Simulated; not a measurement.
**AlH2Cl: a spread of methods and bases**

How do the results and run time of AlH2Cl respond when the settings are drawn wide?

Method: the settings change from run to run; program: unnamed code, Gaussian basis.

## Step 1: The geometry

The geometry comes from an earlier relaxation with PBE0-D4 in a triple-zeta def2 set; it is a stationary point.

SMILES `[AlH2][Cl]`, 4 atoms, charge 0, spin multiplicity 1.

Atoms are counted from 1 here; the program's logs count them from 0.

Bond lengths: Al1–Cl2 2.097 Å, Al1–H3 1.575 Å, Al1–H4 1.575 Å. Angles: Cl2–Al1–H3 117.5°, Cl2–Al1–H4 117.5°, H3–Al1–H4 125.0°.

## Step 2: RPA/6-31++G**

Options: charge +1, multiplicity 2, restricted open-shell orbitals, correlated electrons set to outside_noble_gas.

Contents of in.yaml:

```yaml
crystal:
  periodic: [false, false, false]
  atoms:
    - {symbol: Al, position_ang: [-0.090277, -0.004227, -0.126565]}
    - {symbol: Cl, position_ang: [1.271745, -0.146038, 1.461803]}
    - {symbol: H, position_ang: [-1.335026, -0.969337, -0.106255]}
    - {symbol: H, position_ang: [0.209159, 1.059301, -1.249284]}
basis:
  gaussian: {orbitals: "6-31++G**"}
total_charge: 1
magnetization: {spin_polarized: false, initial_magnetization: 1}
hamiltonian: {xc: {name: PBE}}
correlation: {method: rpa, electrons: outside_noble_gas}
```

Started as:

```console
dft run in.yaml --threads 4 --pin off --events-out ev --progress --plain --max-ram 10444MiB
```

What it wrote:

```text
Functional definition: PBE
  name "PBE"
  cite "Perdew, Burke & Ernzerhof, Phys. Rev. Lett. 77, 3865 (1996) doi:10.1103/PhysRevLett.77.3865"
  parent pbe
  parameter kappa = 0.804
  parameter beta = 0.06672455060314922
  exchange = pbe_x(kappa = kappa, mu = beta*pi^2/3)
  correlation = pbe_c(beta = beta)
488 factors; integrals over basis functions are off by at most 1.1e-3 eV
mean field evaluation 1: about -19127.6919 eV, gradient 3.8e1 eV
mean field evaluation 2: about -19127.6874 eV, gradient 3.8e1 eV
mean field evaluation 4: about -19132.6415 eV, gradient 8.0e0 eV
mean field evaluation 8: about -19132.9358 eV, gradient 1.1e0 eV
mean field evaluation 16: about -19132.9440 eV, gradient 3.2e-4 eV
mean field evaluation 32: about -19131.4529 eV, gradient 2.5e-1 eV
mean field evaluation 64: about -19131.6370 eV, gradient 1.5e1 eV
mean field evaluation 96: about -19132.7176 eV, gradient 3.4e0 eV
mean field evaluation 128: about -19083.1017 eV, gradient 5.0e1 eV
mean field -19132.94404345 eV, -703.1227248213 hartree, gradient 6.2e-6 eV, S^2 0.750000; 11 other end points of the search recorded, 0 dependent functions left out
mean field evaluation 160: about -19107.9903 eV, gradient 7.1e-2 eV
mean field evaluation 192: about -19107.1684 eV, gradient 5.4e0 eV
mean field evaluation 224: about -19107.8784 eV, gradient 2.2e-3 eV
10 core orbitals not correlated: weight in the atoms' cores, before any rotation towards them, 1.000 or more for the frozen orbitals, at most 0.000 for the correlated occupied ones
reference -19107.24338629 eV, -702.1782430916 hartree; 6, 5 occupied and 42, 43 virtual orbitals, 488 factors
Total energy: -19117.44166524 eV, -702.5530229303 hartree
```

Run time: 4.2 s. Hardware: 4 threads of Arm Neoverse V1, shared host.

## Step 3: LC-wPBE/x2c-TZVPPall

This run has atoms shaken by 0.15 Å.

Contents of in.yaml:

```yaml
crystal:
  periodic: [false, false, false]
  atoms:
    - {symbol: Al, position_ang: [0.066493, 0.185604, -0.039131]}
    - {symbol: Cl, position_ang: [1.268766, -0.288783, 1.163525]}
    - {symbol: H, position_ang: [-1.324751, -1.062792, -0.107305]}
    - {symbol: H, position_ang: [0.347288, 1.008049, -1.245813]}
basis:
  gaussian: {orbitals: x2c-TZVPPall}
hamiltonian: {xc: {name: LC-wPBE}}
output: {forces: true}
```

Launched as before.

What it wrote (excerpt; [...] marks lines left out):

```text
Functional definition: LC-wPBE
  name "LC-wPBE"
  cite "Vydrov & Scuseria, J. Chem. Phys. 125, 234109 (2006) doi:10.1063/1.2409292"
  cite "Heyd & Scuseria, J. Chem. Phys. 120, 7274 (2004) doi:10.1063/1.1668634"
  cite "Ernzerhof & Perdew, J. Chem. Phys. 109, 3313 (1998) doi:10.1063/1.476928"
  cite "Perdew, Burke & Ernzerhof, Phys. Rev. Lett. 77, 3865 (1996) doi:10.1103/PhysRevLett.77.3865"
  parent pbe
[...]
682 factors; their error is unknown
205 factors; integrals over basis functions are off by at most 3.4e-5 eV
[...]
mean field -19197.23896735 eV, -705.4855196943 hartree, gradient 8.7e-5 eV, S^2 0.000000; 0 other end points of the search recorded, 0 dependent functions left out
[...]
reference -19197.23896736 eV, -705.4855196946 hartree; 16, 16 occupied and 96, 96 virtual orbitals, 682 factors
Total energy: -19197.23896736 eV, -705.4855196946 hartree
Relativity: scalar
Atom 0 at     0.066493     0.185604    -0.039131 Å, force    -9.208132    -0.373082    -6.923218 eV/Å
Atom 1 at     1.268766    -0.288783     1.163525 Å, force     7.636865    -2.555044     7.737301 eV/Å
Atom 2 at    -1.324751    -1.062792    -0.107305 Å, force     1.412918     1.798288     0.105643 eV/Å
Atom 3 at     0.347288     1.008049    -1.245813 Å, force     0.158349     1.129838    -0.919726 eV/Å
Dipole moment:     0.130104     0.285222     0.126596 e Å
```

Wall time 0.75 s (4 threads of Arm Neoverse V1, shared host).

Largest force 11.526 eV/Å, dipole 1.62 D.

## Step 4: r2SCAN0/cc-pVTZ

This run has the search for lower states set to full.

Contents of in.yaml:

```yaml
crystal:
  periodic: [false, false, false]
  atoms:
    - {symbol: Al, position_ang: [-0.090277, -0.004227, -0.126565]}
    - {symbol: Cl, position_ang: [1.271745, -0.146038, 1.461803]}
    - {symbol: H, position_ang: [-1.335026, -0.969337, -0.106255]}
    - {symbol: H, position_ang: [0.209159, 1.059301, -1.249284]}
basis:
  gaussian: {orbitals: cc-pVTZ}
hamiltonian: {xc: {name: r2SCAN0}}
scf: {lower_state_search: full}
```

Launched as before.

What it wrote (excerpt; [...] marks lines left out):

```text
Functional definition: r2SCAN0
  name "r2SCAN0"
  cite "Bursch, Neugebauer, Ehlert & Grimme, J. Chem. Phys. 156, 134105 (2022) doi:10.1063/5.0086040"
  cite "Furness, Kaplan, Ning, Perdew & Sun, J. Phys. Chem. Lett. 11, 8208 (2020) doi:10.1021/acs.jpclett.0c02405"
  cite "Furness, Kaplan, Ning, Perdew & Sun, J. Phys. Chem. Lett. 11, 9248 (2020) doi:10.1021/acs.jpclett.0c03077"
  parent r2scan
[...]
704 factors; their error is unknown
[...]
mean field -19152.58648709 eV, -703.8445713112 hartree, gradient 8.5e-6 eV, S^2 0.000000; 0 other end points of the search recorded, 0 dependent functions left out
reference -19152.58649623 eV, -703.8445716470 hartree; 16, 16 occupied and 80, 80 virtual orbitals, 704 factors
Total energy: -19152.58649623 eV, -703.8445716470 hartree
```

Run time: 1.1 s. Hardware: 4 threads of Arm Neoverse V1, shared host.

## Step 5: B3LYP5/def2-mTZVPP

Changes to in.yaml since step 4:

```diff
@@ -8,4 +8,4 @@
 basis:
-  gaussian: {orbitals: cc-pVTZ}
-hamiltonian: {xc: {name: r2SCAN0}}
-scf: {lower_state_search: full}
+  gaussian: {orbitals: def2-mTZVPP}
+hamiltonian: {xc: {name: B3LYP5}}
+output: {forces: true}
```

The command is unchanged.

What it wrote (excerpt; [...] marks lines left out):

```text
Functional definition: B3LYP5
  name "B3LYP5"
  cite "Stephens, Devlin, Chabalowski & Frisch, J. Phys. Chem. 98, 11623 (1994) doi:10.1021/j100096a001"
  cite "Becke, Phys. Rev. A 38, 3098 (1988) doi:10.1103/PhysRevA.38.3098"
  cite "Lee, Yang & Parr, Phys. Rev. B 37, 785 (1988) doi:10.1103/PhysRevB.37.785"
  cite "Vosko, Wilk & Nusair, Can. J. Phys. 58, 1200 (1980) doi:10.1139/p80-159"
[...]
533 factors; integrals over basis functions are off by at most 1.1e-3 eV
[...]
mean field -19151.67320570 eV, -703.8110088392 hartree, gradient 1.1e-5 eV, S^2 0.000000; 0 other end points of the search recorded, 0 dependent functions left out
[...]
reference -19151.67343354 eV, -703.8110172122 hartree; 16, 16 occupied and 43, 43 virtual orbitals, 533 factors
Total energy: -19151.67343354 eV, -703.8110172122 hartree
Atom 0 at    -0.090277    -0.004227    -0.126565 Å, force    -0.225184     0.023445    -0.262606 eV/Å
Atom 1 at     1.271745    -0.146038     1.461803 Å, force     0.193087    -0.020103     0.225175 eV/Å
Atom 2 at    -1.335026    -0.969337    -0.106255 Å, force     0.052665     0.046433    -0.008388 eV/Å
Atom 3 at     0.209159     1.059301    -1.249284 Å, force    -0.020568    -0.049775     0.045820 eV/Å
Dipole moment:    -0.199094     0.020729    -0.232180 e Å
```

Wall time 0.4 s (4 threads of Arm Neoverse V1, shared host).

Largest force 0.347 eV/Å, dipole 1.47 D.

## Step 6: SVWN5/aug-pcseg-2

Changes to in.yaml since step 5:

```diff
@@ -8,4 +8,3 @@
 basis:
-  gaussian: {orbitals: def2-mTZVPP}
-hamiltonian: {xc: {name: B3LYP5}}
-output: {forces: true}
+  gaussian: {orbitals: aug-pcseg-2}
+hamiltonian: {xc: {name: SVWN5}}
```

Launched as before.

What it wrote:

```text
Functional definition: SVWN5
  name "SVWN5"
  cite "Dirac, Proc. Camb. Phil. Soc. 26, 376 (1930) doi:10.1017/S0305004100016108"
  cite "Slater, Phys. Rev. 81, 385 (1951) doi:10.1103/PhysRev.81.385"
  cite "Vosko, Wilk & Nusair, Can. J. Phys. 58, 1200 (1980) doi:10.1139/p80-159"
  exchange = slater_x
  correlation = vwn5_c
757 factors; their error is unknown
mean field evaluation 1: about -19083.7018 eV, gradient 2.1e1 eV
mean field evaluation 2: about -19084.1995 eV, gradient 1.9e1 eV
mean field evaluation 4: about -19085.0720 eV, gradient 1.5e0 eV
mean field evaluation 8: about -19085.0610 eV, gradient 8.0e-3 eV
mean field -19085.06097272 eV, -701.3630544286 hartree, gradient 4.8e-5 eV, S^2 0.000000; 0 other end points of the search recorded, 0 dependent functions left out
reference -19085.06102809 eV, -701.3630564633 hartree; 16, 16 occupied and 130, 130 virtual orbitals, 757 factors
Total energy: -19085.06102809 eV, -701.3630564633 hartree
```

It took 0.45 s on 4 threads of Arm Neoverse V1, shared host.

## Step 7: PBEsol/pcseg-2

Options: unrestricted orbitals, high accuracy.

Changes to in.yaml since step 6:

```diff
@@ -8,3 +8,5 @@
 basis:
-  gaussian: {orbitals: aug-pcseg-2}
-hamiltonian: {xc: {name: SVWN5}}
+  gaussian: {orbitals: pcseg-2}
+magnetization: {spin_polarized: true, initial_magnetization: 0}
+hamiltonian: {xc: {name: PBEsol}}
+accuracy: high
```

The command is unchanged.

What it wrote:

```text
Functional definition: PBEsol
  name "PBEsol"
  cite "Perdew et al., Phys. Rev. Lett. 100, 136406 (2008) doi:10.1103/PhysRevLett.100.136406"
  cite "Perdew, Burke & Ernzerhof, Phys. Rev. Lett. 77, 3865 (1996) doi:10.1103/PhysRevLett.77.3865"
  parent pbesol
  exchange = pbesol_x
  correlation = pbesol_c
1549 factors; integrals over basis functions are off by at most 4.2e-9 eV
mean field evaluation 1: about -19112.0394 eV, gradient 1.4e1 eV
mean field evaluation 2: about -19112.5302 eV, gradient 1.2e1 eV
mean field evaluation 4: about -19113.2333 eV, gradient 8.9e-1 eV
mean field evaluation 8: about -19113.2263 eV, gradient 1.2e-2 eV
mean field evaluation 16: about -19113.2263 eV, gradient 7.5e-7 eV
mean field -19113.22627953 eV, -702.3981103627 hartree, gradient 3.9e-8 eV, S^2 0.000000; 0 other end points of the search recorded, 0 dependent functions left out
reference -19113.22628322 eV, -702.3981104982 hartree; 16, 16 occupied and 80, 80 virtual orbitals, 1549 factors
Total energy: -19113.22628322 eV, -702.3981104982 hartree
```

Wall time 1.9 s (4 threads of Arm Neoverse V1, shared host).

⟨S²⟩ 0.000.

## Step 8: B97/def2-mTZVP

This run has a grid of angular degree 47.

Changes to in.yaml since step 7:

```diff
@@ -8,5 +8,4 @@
 basis:
-  gaussian: {orbitals: pcseg-2}
-magnetization: {spin_polarized: true, initial_magnetization: 0}
-hamiltonian: {xc: {name: PBEsol}}
-accuracy: high
+  gaussian: {orbitals: def2-mTZVP, final_grid: {core_spheres: 20, valence_spheres: 16, degree: 47}}
+hamiltonian: {xc: {name: B97}}
+output: {forces: true}
```

Launched as before.

What it wrote (excerpt; [...] marks lines left out):

```text
Functional definition: B97
  name "B97"
  cite "Becke, J. Chem. Phys. 107, 8554 (1997) doi:10.1063/1.475007"
[...]
      + integral(e_c_pw_opposite_spin*poly(b97_u_opposite, cos0, cos1, cos2))
451 factors; integrals over basis functions are off by at most 1.4e-3 eV
[...]
mean field -19151.29342248 eV, -703.7970520631 hartree, gradient 1.7e-5 eV, S^2 0.000000; 0 other end points of the search recorded, 0 dependent functions left out
[...]
reference -19151.29344562 eV, -703.7970529136 hartree; 16, 16 occupied and 34, 34 virtual orbitals, 451 factors
Total energy: -19151.29344562 eV, -703.7970529136 hartree
Atom 0 at    -0.090277    -0.004227    -0.126565 Å, force    -0.172425     0.017952    -0.201079 eV/Å
Atom 1 at     1.271745    -0.146038     1.461803 Å, force     0.200241    -0.020848     0.233518 eV/Å
Atom 2 at    -1.335026    -0.969337    -0.106255 Å, force    -0.033500    -0.024290    -0.001718 eV/Å
Atom 3 at     0.209159     1.059301    -1.249284 Å, force     0.005683     0.027186    -0.030722 eV/Å
Dipole moment:    -0.204618     0.021304    -0.238621 e Å
```

Run time: 0.55 s. Hardware: 4 threads of Arm Neoverse V1, shared host.

Largest force 0.308 eV/Å, dipole 1.51 D.

## Step 9: RPBE/def2-mTZVP

Set apart from the defaults: atoms shaken by 0.15 Å.

Contents of in.yaml:

```yaml
crystal:
  periodic: [false, false, false]
  atoms:
    - {symbol: Al, position_ang: [0.170508, 0.101932, -0.104622]}
    - {symbol: Cl, position_ang: [1.155732, 0.018662, 1.399857]}
    - {symbol: H, position_ang: [-1.328978, -1.046768, 0.035705]}
    - {symbol: H, position_ang: [0.199445, 1.149973, -1.270224]}
basis:
  gaussian: {orbitals: def2-mTZVP}
hamiltonian: {xc: {name: RPBE}}
output: {forces: true}
```

Launched as before.

What it wrote (excerpt; [...] marks lines left out):

```text
Functional definition: RPBE
  name "RPBE"
  cite "Hammer, Hansen & Nørskov, Phys. Rev. B 59, 7413 (1999) doi:10.1103/PhysRevB.59.7413"
  cite "Perdew, Burke & Ernzerhof, Phys. Rev. Lett. 77, 3865 (1996) doi:10.1103/PhysRevLett.77.3865"
[...]
548 factors; their error is unknown
[...]
mean field -19150.15887151 eV, -703.7553580842 hartree, gradient 2.2e-5 eV, S^2 0.000000; 0 other end points of the search recorded, 0 dependent functions left out
[...]
reference -19150.15890835 eV, -703.7553594380 hartree; 16, 16 occupied and 34, 34 virtual orbitals, 548 factors
Total energy: -19150.15890835 eV, -703.7553594380 hartree
Atom 0 at     0.170508     0.101932    -0.104622 Å, force    -7.759409    -1.140588    -7.504033 eV/Å
Atom 1 at     1.155732     0.018662     1.399857 Å, force     5.839206    -0.281045     8.200047 eV/Å
Atom 2 at    -1.328978    -1.046768     0.035705 Å, force     1.624739     1.182365    -0.398986 eV/Å
Atom 3 at     0.199445     1.149973    -1.270224 Å, force     0.295465     0.239268    -0.297028 eV/Å
Dipole moment:     0.262301     0.101624    -0.055899 e Å
```

It took 0.35 s on 4 threads of Arm Neoverse V1, shared host.

Largest force 10.854 eV/Å, dipole 1.38 D.

## Step 10: r2SCAN/aug-cc-pVDZ

Set apart from the defaults: coordinates scaled by 1.05, a grid of angular degree 11, a point charge of 2.00 e beside it, D3(BJ) dispersion, high accuracy.

Contents of in.yaml:

```yaml
crystal:
  periodic: [false, false, false]
  atoms:
    - {symbol: Al, position_ang: [-0.094791, -0.004439, -0.132893]}
    - {symbol: Cl, position_ang: [1.335332, -0.153340, 1.534893]}
    - {symbol: H, position_ang: [-1.401777, -1.017804, -0.111567]}
    - {symbol: H, position_ang: [0.219617, 1.112266, -1.311748]}
basis:
  gaussian: {orbitals: aug-cc-pVDZ, final_grid: {core_spheres: 5, valence_spheres: 4, degree: 11}, point_charges: [{charge: 2.00, position_ang: [5.949, 0.512, -0.025]}]}
hamiltonian: {xc: {name: r2SCAN}, dispersion: d3bj}
accuracy: high
```

Same command.

What it wrote (excerpt; [...] marks lines left out):

```text
Warning: the engine holds no damping parameters fitted to this dispersion correction and functional, so the run takes those fitted to r2scan beside the three-body term, which d3bj leaves out (hamiltonian.dispersion, under Limitations)
Functional definition: r2SCAN
  name "r2SCAN"
  cite "Furness, Kaplan, Ning, Perdew & Sun, J. Phys. Chem. Lett. 11, 8208 (2020) doi:10.1021/acs.jpclett.0c02405"
  cite "Furness, Kaplan, Ning, Perdew & Sun, J. Phys. Chem. Lett. 11, 9248 (2020) doi:10.1021/acs.jpclett.0c03077"
  parent r2scan
[...]
1417 factors; integrals over basis functions are off by at most 3.1e-9 eV
[...]
mean field -19152.31330177 eV, -703.8345319358 hartree, gradient 4.6e-8 eV, S^2 0.000000; 0 other end points of the search recorded, 0 dependent functions left out
reference -19152.31330451 eV, -703.8345320365 hartree; 16, 16 occupied and 56, 56 virtual orbitals, 1417 factors
Total energy: -19152.32708130 eV, -703.8350383241 hartree
```

Wall time 0.95 s (4 threads of Arm Neoverse V1, shared host).

## Step 11: The runs in one table

```csv
level,charge,multiplicity,geometry,functions,energy (eV),time
RPA/6-31++G**,1,2,relaxed,58,-19117.442,4.2 s
LC-wPBE/x2c-TZVPPall,0,1,shaken,112,-19197.239,0.75 s
r2SCAN0/cc-pVTZ,0,1,relaxed,96,-19152.586,1.1 s
B3LYP5/def2-mTZVPP,0,1,relaxed,59,-19151.673,0.4 s
SVWN5/aug-pcseg-2,0,1,relaxed,146,-19085.061,0.45 s
PBEsol/pcseg-2,0,1,relaxed,96,-19113.226,1.9 s
B97/def2-mTZVP,0,1,relaxed,50,-19151.293,0.55 s
RPBE/def2-mTZVP,0,1,shaken,50,-19150.159,0.35 s
r2SCAN/aug-cc-pVDZ,0,1,"scaled, point charge",72,-19152.327,0.95 s
```

## Step 12: Results

| quantity | value |
| --- | --- |
| runs | 9 |
| quickest | RPBE/def2-mTZVP, 0.35 s |
| slowest | RPA/6-31++G**, 4.2 s |
| spread of total energies, same state and geometry | 67.5 eV |
| dipole, same state and geometry | 1.47 to 1.51 D |

RPA/6-31++G** took 12 times as long as RPBE/def2-mTZVP. The jobs differ in tasks and options as well as level. At the PBE0-D4/def2-TZVP geometry and in the same state, runs without warnings or point charges leave forces up to 0.35 eV/Å (B3LYP5/def2-mTZVPP), against 11.5 eV/Å where the atoms were moved.
